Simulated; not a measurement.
**CH₄N (quartet): correlated methods under varied settings at distance C1–H5 along a hydrogen transfer = 1.496 Å**

What do other methods and options give for CH₄N (quartet) at this geometry, and how long do they take?

The runs use an electronic-structure code, Gaussian basis; the settings change from run to run.

5 further runs of the same task are left out: 3 that didn't finish, 2 set aside as unsound or not needed.

### Step 1. What is computed

The geometry derives from fragments relaxed apart (PBE0/def2-TZVP) and kept rigid, so it is no stationary point. A hydrogen atom is moved between rigid fragments.

6 atoms, charge 0, spin multiplicity 4.

Atoms are counted from 1 here; the program's logs count them from 0.

Bond lengths: C1–H2 1.090 Å, C1–H3 1.090 Å, C1–H4 1.090 Å, H5–N6 1.202 Å. Angles: H2–C1–H3 109.5°, H2–C1–H4 109.5°, H3–C1–H4 109.5°.

Coordinates:

```xyz
6

C    -1.27124    0.00000    0.00000
H    -1.63444    1.02730    0.00000
H    -1.63445   -0.51365    0.88967
H    -1.63444   -0.51365   -0.88967
H     0.22476    0.00000    0.00000
N     1.42676    0.00000    0.00000
```

### Step 2. BCCD(T) on ROHF/cc-pVDZ

The input, in.yaml:

```yaml
crystal:
  periodic: [false, false, false]
  atoms:
    - {symbol: C, position_ang: [-1.271240, 0.000000, 0.000000]}
    - {symbol: H, position_ang: [-1.634445, 1.027301, 0.000000]}
    - {symbol: H, position_ang: [-1.634446, -0.513650, 0.889668]}
    - {symbol: H, position_ang: [-1.634445, -0.513650, -0.889669]}
    - {symbol: H, position_ang: [0.224760, 0.000000, 0.000000]}
    - {symbol: N, position_ang: [1.426760, 0.000000, 0.000000]}
basis:
  gaussian: {orbitals: cc-pVDZ}
magnetization: {spin_polarized: false, initial_magnetization: 3}
correlation: {method: bccd_t, electrons: valence}
scf: {omitted_lower_state_checks: [cluster_reference]}
```

Command:

```bash
> dft run in.yaml --threads 1 --pin off --events-out ev --progress --plain --max-ram 2393MiB
```

Log, shortened:

```text
Functional definition: HF
  name "HF"
  cite "Fock, Z. Phys. 61, 126 (1930) doi:10.1007/BF01340294"
  parent pbe
[...]
444 factors; integrals over basis functions are off by at most 9.6e-4 eV
[...]
mean field -2571.16380817 eV, -94.4885271529 hartree, gradient 2.1e-6 eV, S^2 3.750000; 0 other end points of the search recorded, 0 dependent functions left out
2 core orbitals not correlated: weight in the atoms' cores, before any rotation towards them, 1.000 or more for the frozen orbitals, at most 0.000 for the correlated occupied ones
reference -2571.16380817 eV, -94.4885271529 hartree; 8, 5 occupied and 38, 41 virtual orbitals, 444 factors
second order -7.00975518 eV of doubles, -0.27027706 eV of singles
cycle   1  -8.07990952 eV  change   -7.9e-1 eV  update   6.4e-2
[...]
cycle  10  -8.34952346 eV  change    5.8e-6 eV  update   1.3e-5
perturbative correction -0.18099343 eV, -0.0066513857 hartree
Total energy: -2579.69432506 eV, -94.8020178662 hartree
Checks for a lower state left out: cluster_reference
```

It took 1.9 s on 1 thread of Intel Xeon Platinum 8259CL at 2.50GHz, shared host.

From the report: correlation -8.5305 eV; largest double amplitude 0.06.

### Step 3. BCCD(T) on UHF/cc-pVDZ

Edit in.yaml of step 2 so:

```diff
@@ -11,3 +11,3 @@
   gaussian: {orbitals: cc-pVDZ}
-magnetization: {spin_polarized: false, initial_magnetization: 3}
+magnetization: {spin_polarized: true, initial_magnetization: 3}
 correlation: {method: bccd_t, electrons: valence}
```

Same command.

Log, shortened:

```text
Functional definition: HF
  name "HF"
  cite "Fock, Z. Phys. 61, 126 (1930) doi:10.1007/BF01340294"
  parent pbe
[...]
444 factors; integrals over basis functions are off by at most 9.6e-4 eV
[...]
mean field -2571.70407477 eV, -94.5083815842 hartree, gradient 3.0e-6 eV, S^2 3.810312; 0 other end points of the search recorded, 0 dependent functions left out
2 core orbitals not correlated: weight in the atoms' cores, before any rotation towards them, 1.000 or more for the frozen orbitals, at most 0.000 for the correlated occupied ones
reference -2571.70407477 eV, -94.5083815842 hartree; 8, 5 occupied and 38, 41 virtual orbitals, 444 factors
second order -6.64589813 eV of doubles, -0.00000000 eV of singles
cycle   1  -7.49086961 eV  change   -8.4e-1 eV  update   6.5e-2
[...]
cycle  11  -7.81104576 eV  change   -2.6e-7 eV  update   9.0e-6
perturbative correction -0.18097437 eV, -0.0066506853 hartree
Total energy: -2579.69609490 eV, -94.8020829067 hartree
Checks for a lower state left out: cluster_reference
```

Wall time 2.1 s (1 thread of Intel Xeon Platinum 8259CL at 2.50GHz, shared host).

From the report: ⟨S²⟩ of the determinant 3.810 (pure quartet: 3.75); correlation -7.9920 eV; largest double amplitude 0.06.

### Step 4. CCSD on UHF/cc-pVDZ

Edit in.yaml of step 3 so:

```diff
@@ -10,5 +10,5 @@
 basis:
-  gaussian: {orbitals: cc-pVDZ}
+  gaussian: {orbitals: cc-pVDZ, fitting: {mean_field: def2-universal-jkfit}}
 magnetization: {spin_polarized: true, initial_magnetization: 3}
-correlation: {method: bccd_t, electrons: valence}
-scf: {omitted_lower_state_checks: [cluster_reference]}
+correlation: {method: ccsd, electrons: valence, diis_vectors: 2}
+output: {forces: true}
```

Same command.

Log, shortened:

```text
Functional definition: HF
  name "HF"
  cite "Fock, Z. Phys. 61, 126 (1930) doi:10.1007/BF01340294"
  parent pbe
[...]
224 factors; integrals over basis functions are off by at most 2.6e-1 eV
[...]
mean field -2571.70396224 eV, -94.5083774488 hartree, gradient 1.1e-6 eV, S^2 3.810314; 0 other end points of the search recorded, 0 dependent functions left out
2 core orbitals not correlated: weight in the atoms' cores, before any rotation towards them, 1.000 or more for the frozen orbitals, at most 0.000 for the correlated occupied ones
reference -2571.70396224 eV, -94.5083774488 hartree; 8, 5 occupied and 38, 41 virtual orbitals, 224 factors
second order -6.64177602 eV of doubles, -0.00000000 eV of singles
cycle   1  -7.46704175 eV  change   -8.3e-1 eV  update   6.5e-2
[...]
cycle  16  -7.82144052 eV  change   -1.3e-6 eV  update   1.7e-6
[...]
Total energy: -2579.52540276 eV, -94.7958100865 hartree
Atom 0 at    -1.271240     0.000000     0.000000 Å, force     0.065752     0.000012     0.000000 eV/Å
Atom 1 at    -1.634445     1.027301     0.000000 Å, force     0.285579     0.621076     0.000000 eV/Å
Atom 2 at    -1.634446    -0.513650     0.889668 Å, force     0.285575    -0.310544     0.537876 eV/Å
Atom 3 at    -1.634445    -0.513650    -0.889669 Å, force     0.285576    -0.310544    -0.537876 eV/Å
Atom 4 at     0.224760     0.000000     0.000000 Å, force    -1.341437    -0.000001    -0.000000 eV/Å
Atom 5 at     1.426760     0.000000     0.000000 Å, force     0.418955     0.000000     0.000000 eV/Å
Dipole moment:    -0.254484     0.000000    -0.000000 e Å
```

It took 3.2 s on 1 thread of Intel Xeon Platinum 8259CL at 2.50GHz, shared host.

From the report: ⟨S²⟩ of the determinant 3.810 (pure quartet: 3.75); correlation -7.8214 eV; T1 0.017; largest double amplitude 0.06.

### Step 5. CCSD on UHF/def2-mTZVP

Edit in.yaml of step 4 so:

```diff
@@ -10,5 +10,5 @@
 basis:
-  gaussian: {orbitals: cc-pVDZ, fitting: {mean_field: def2-universal-jkfit}}
+  gaussian: {orbitals: def2-mTZVP}
 magnetization: {spin_polarized: true, initial_magnetization: 3}
-correlation: {method: ccsd, electrons: valence, diis_vectors: 2}
-output: {forces: true}
+correlation: {method: ccsd, electrons: valence}
+scf: {lower_state_search: off}
```

Same command.

Log, shortened:

```text
Functional definition: HF
  name "HF"
  cite "Fock, Z. Phys. 61, 126 (1930) doi:10.1007/BF01340294"
  parent pbe
[...]
474 factors; integrals over basis functions are off by at most 1.1e-3 eV
[...]
mean field -2572.16039355 eV, -94.5251509899 hartree, gradient 2.2e-6 eV, S^2 3.815869; 0 other end points of the search recorded, 0 dependent functions left out
2 core orbitals not correlated: weight in the atoms' cores, before any rotation towards them, 1.000 or more for the frozen orbitals, at most 0.000 for the correlated occupied ones
reference -2572.16039355 eV, -94.5251509899 hartree; 8, 5 occupied and 40, 43 virtual orbitals, 474 factors
second order -6.31977070 eV of doubles, -0.00000000 eV of singles
cycle   1  -7.04027614 eV  change   -7.2e-1 eV  update   6.9e-2
[...]
cycle  11  -7.42477459 eV  change   -6.4e-8 eV  update   7.6e-6
Total energy: -2579.58516814 eV, -94.7980064234 hartree
Checks for a lower state left out: stability, starts, cluster_reference, orbital_swaps, neighbouring_geometries, increment
```

It took 1.1 s on 1 thread of Intel Xeon Platinum 8259CL at 2.50GHz, shared host.

From the report: ⟨S²⟩ of the determinant 3.816 (pure quartet: 3.75); correlation -7.4248 eV; T1 0.017; largest double amplitude 0.05.

### Step 6. CCSD on ROHF/def2-SVP

Edit in.yaml of step 5 so:

```diff
@@ -10,5 +10,4 @@
 basis:
-  gaussian: {orbitals: def2-mTZVP}
-magnetization: {spin_polarized: true, initial_magnetization: 3}
+  gaussian: {orbitals: def2-SVP}
+magnetization: {spin_polarized: false, initial_magnetization: 3}
 correlation: {method: ccsd, electrons: valence}
-scf: {lower_state_search: off}
```

Same command.

Log, shortened:

```text
Functional definition: HF
  name "HF"
  cite "Fock, Z. Phys. 61, 126 (1930) doi:10.1007/BF01340294"
  parent pbe
[...]
499 factors; integrals over basis functions are off by at most 1.4e-3 eV
[...]
mean field -2568.86192148 eV, -94.4039343773 hartree, gradient 2.7e-6 eV, S^2 3.750000; 0 other end points of the search recorded, 0 dependent functions left out
[...]
2 core orbitals not correlated: weight in the atoms' cores, before any rotation towards them, 1.000 or more for the frozen orbitals, at most 0.000 for the correlated occupied ones
reference -2568.86192148 eV, -94.4039343773 hartree; 8, 5 occupied and 38, 41 virtual orbitals, 499 factors
second order -6.97306927 eV of doubles, -0.27585945 eV of singles
cycle   1  -7.97626719 eV  change   -7.2e-1 eV  update   6.4e-2
[...]
cycle  10  -8.28142105 eV  change    1.7e-6 eV  update   1.1e-5
Total energy: -2577.14334253 eV, -94.7082709875 hartree
```

It took 1.2 s on 1 thread of Intel Xeon Platinum 8259CL at 2.50GHz, shared host.

From the report: correlation -8.2814 eV; T1 0.026; largest double amplitude 0.06.

### Step 7. MP2 on ROHF/def2-mTZVP

Edit in.yaml of step 6 so:

```diff
@@ -10,4 +10,5 @@
 basis:
-  gaussian: {orbitals: def2-SVP}
+  gaussian: {orbitals: def2-mTZVP}
 magnetization: {spin_polarized: false, initial_magnetization: 3}
-correlation: {method: ccsd, electrons: valence}
+correlation: {method: mp2, electrons: outside_noble_gas}
+output: {forces: true}
```

The command is unchanged.

Log, shortened:

```text
Functional definition: HF
  name "HF"
  cite "Fock, Z. Phys. 61, 126 (1930) doi:10.1007/BF01340294"
  parent pbe
[...]
474 factors; integrals over basis functions are off by at most 1.1e-3 eV
[...]
mean field -2571.59289118 eV, -94.5042956625 hartree, gradient 6.9e-6 eV, S^2 3.750000; 0 other end points of the search recorded, 0 dependent functions left out
2 core orbitals not correlated: weight in the atoms' cores, before any rotation towards them, 1.000 or more for the frozen orbitals, at most 0.000 for the correlated occupied ones
reference -2571.59289118 eV, -94.5042956625 hartree; 8, 5 occupied and 40, 43 virtual orbitals, 474 factors
second order -6.69759882 eV of doubles, -0.27912811 eV of singles
[...]
Total energy: -2578.56961810 eV, -94.7606856481 hartree
Atom 0 at    -1.271240     0.000000     0.000000 Å, force     0.413570     0.000012     0.000000 eV/Å
Atom 1 at    -1.634445     1.027301     0.000000 Å, force     0.450070     0.035680     0.000000 eV/Å
Atom 2 at    -1.634446    -0.513650     0.889668 Å, force     0.450067    -0.017845     0.030907 eV/Å
Atom 3 at    -1.634445    -0.513650    -0.889669 Å, force     0.450067    -0.017845    -0.030906 eV/Å
Atom 4 at     0.224760     0.000000     0.000000 Å, force    -2.803230    -0.000001    -0.000001 eV/Å
Atom 5 at     1.426760     0.000000     0.000000 Å, force     1.039456     0.000000     0.000000 eV/Å
Dipole moment:    -0.238895     0.000000    -0.000000 e Å
```

Wall time 0.87 s (1 thread of Intel Xeon Platinum 8259CL at 2.50GHz, shared host).

### Step 8. BCCD on UHF/cc-pVDZ

Edit in.yaml of step 7 so:

```diff
@@ -10,5 +10,5 @@
 basis:
-  gaussian: {orbitals: def2-mTZVP}
-magnetization: {spin_polarized: false, initial_magnetization: 3}
-correlation: {method: mp2, electrons: outside_noble_gas}
+  gaussian: {orbitals: cc-pVDZ}
+magnetization: {spin_polarized: true, initial_magnetization: 3}
+correlation: {method: bccd, electrons: valence}
 output: {forces: true}
```

Launched as before.

Log, shortened:

```text
Functional definition: HF
  name "HF"
  cite "Fock, Z. Phys. 61, 126 (1930) doi:10.1007/BF01340294"
  parent pbe
[...]
444 factors; integrals over basis functions are off by at most 9.6e-4 eV
[...]
mean field -2571.70407477 eV, -94.5083815842 hartree, gradient 3.0e-6 eV, S^2 3.810312; 0 other end points of the search recorded, 0 dependent functions left out
2 core orbitals not correlated: weight in the atoms' cores, before any rotation towards them, 1.000 or more for the frozen orbitals, at most 0.000 for the correlated occupied ones
reference -2571.70407477 eV, -94.5083815842 hartree; 8, 5 occupied and 38, 41 virtual orbitals, 444 factors
second order -6.64589813 eV of doubles, -0.00000000 eV of singles
cycle   1  -7.49086961 eV  change   -8.4e-1 eV  update   6.5e-2
[...]
cycle  13  -7.81103936 eV  change    1.3e-6 eV  update   9.4e-7
[...]
Total energy: -2579.51511413 eV, -94.7954319862 hartree
Atom 0 at    -1.271240     0.000000     0.000000 Å, force     0.064489     0.000012     0.000000 eV/Å
Atom 1 at    -1.634445     1.027301     0.000000 Å, force     0.287651     0.616842     0.000000 eV/Å
Atom 2 at    -1.634446    -0.513650     0.889668 Å, force     0.287648    -0.308427     0.534208 eV/Å
Atom 3 at    -1.634445    -0.513650    -0.889669 Å, force     0.287648    -0.308426    -0.534208 eV/Å
Atom 4 at     0.224760     0.000000     0.000000 Å, force    -1.337302    -0.000001    -0.000000 eV/Å
Atom 5 at     1.426760     0.000000     0.000000 Å, force     0.409866     0.000000     0.000000 eV/Å
Dipole moment:    -0.255313     0.000000    -0.000000 e Å
```

Run time: 5.5 s. Hardware: 1 thread of Intel Xeon Platinum 8259CL at 2.50GHz, shared host.

From the report: ⟨S²⟩ of the determinant 3.810 (pure quartet: 3.75); correlation -7.8110 eV; largest double amplitude 0.06.

### Step 9. CCSDT(Q) on UHF/6-31G

Edit in.yaml of step 8 so:

```diff
@@ -10,5 +10,6 @@
 basis:
-  gaussian: {orbitals: cc-pVDZ}
+  gaussian: {orbitals: 6-31G}
 magnetization: {spin_polarized: true, initial_magnetization: 3}
-correlation: {method: bccd, electrons: valence}
+hamiltonian: {pseudopotentials: {relativity: none}}
+correlation: {method: ccsdt_q, electrons: outside_noble_gas}
 output: {forces: true}
```

Launched as before.

Log, shortened:

```text
Functional definition: HF
  name "HF"
  cite "Fock, Z. Phys. 61, 126 (1930) doi:10.1007/BF01340294"
  parent pbe
[...]
616 factors; integrals over basis functions are off by at most 8.9e-8 eV
[...]
mean field -2570.75589924 eV, -94.4735367762 hartree, gradient 2.5e-6 eV, S^2 3.815961; 0 other end points of the search recorded, 0 dependent functions left out
2 core orbitals not correlated: weight in the atoms' cores, before any rotation towards them, 1.000 or more for the frozen orbitals, at most 0.000 for the correlated occupied ones
reference -2570.75589924 eV, -94.4735367762 hartree; 8, 5 occupied and 16, 19 virtual orbitals, 616 factors
second order -3.74194127 eV of doubles, -0.00000000 eV of singles
cycle   1  -4.28213935 eV  change   -5.4e-1 eV  update   6.4e-2
[...]
cycle  16  -4.70373352 eV  change   -4.4e-7 eV  update   2.8e-7
perturbative correction -0.00531651 eV, -0.0001953781 hartree
[...]
Total energy: -2575.46494927 eV, -94.6465911728 hartree
Atom 0 at    -1.271240     0.000000     0.000000 Å, force    -0.291620     0.000011    -0.000000 eV/Å
Atom 1 at    -1.634445     1.027301     0.000000 Å, force     0.349017     0.558797     0.000000 eV/Å
Atom 2 at    -1.634446    -0.513650     0.889668 Å, force     0.349014    -0.279404     0.483940 eV/Å
Atom 3 at    -1.634445    -0.513650    -0.889669 Å, force     0.349014    -0.279404    -0.483940 eV/Å
Atom 4 at     0.224760     0.000000     0.000000 Å, force    -1.791483    -0.000001    -0.000000 eV/Å
Atom 5 at     1.426760     0.000000     0.000000 Å, force     1.036058     0.000000     0.000000 eV/Å
Dipole moment:    -0.309081     0.000000    -0.000000 e Å
```

Run time: 66 s. Hardware: 1 thread of Intel Xeon Platinum 8259CL at 2.50GHz, shared host; peak memory 0.68 GiB.

From the report: ⟨S²⟩ of the determinant 3.816 (pure quartet: 3.75); correlation -4.7091 eV; T1 0.015; largest double amplitude 0.09.

### Step 10. All runs side by side

Where basis and cores are those of an earlier UCCSDT(Q)/cc-pVDZ run (-2579.7298 eV), and the state is the same kind, the miss against it is given.

```csv
level,correlated,functions,energy (eV),from UCCSDT(Q) (meV),time
BCCD(T) on ROHF/cc-pVDZ,valence,48,-2579.6943,35.5,1.9 s
BCCD(T) on UHF/cc-pVDZ,valence,48,-2579.6961,33.7,2.1 s
CCSD on UHF/cc-pVDZ,valence,48,-2579.5254,204.4,3.2 s
CCSD on UHF/def2-mTZVP,valence,50,-2579.5852,,1.1 s
CCSD on ROHF/def2-SVP,valence,48,-2577.1433,,1.2 s
MP2 on ROHF/def2-mTZVP,outside noble gas,50,-2578.5696,,0.87 s
BCCD on UHF/cc-pVDZ,valence,48,-2579.5151,214.7,5.5 s
CCSDT(Q) on UHF/6-31G,outside noble gas,26,-2575.4649,,66 s
```

### Step 11. Outcome

| quantity | value |
| --- | --- |
| runs | 8 |
| quickest | MP2 on ROHF/def2-mTZVP, 0.87 s |
| slowest | CCSDT(Q) on UHF/6-31G, 66 s |

In words: Total energies in different bases, with other cores or another treatment of relativity can't be set against each other. CCSDT(Q) on UHF/6-31G took 76 times as long as MP2 on ROHF/def2-mTZVP; the jobs differ in more than the method. Among the correlated runs with a miss given, it spans +34 to +215 meV.
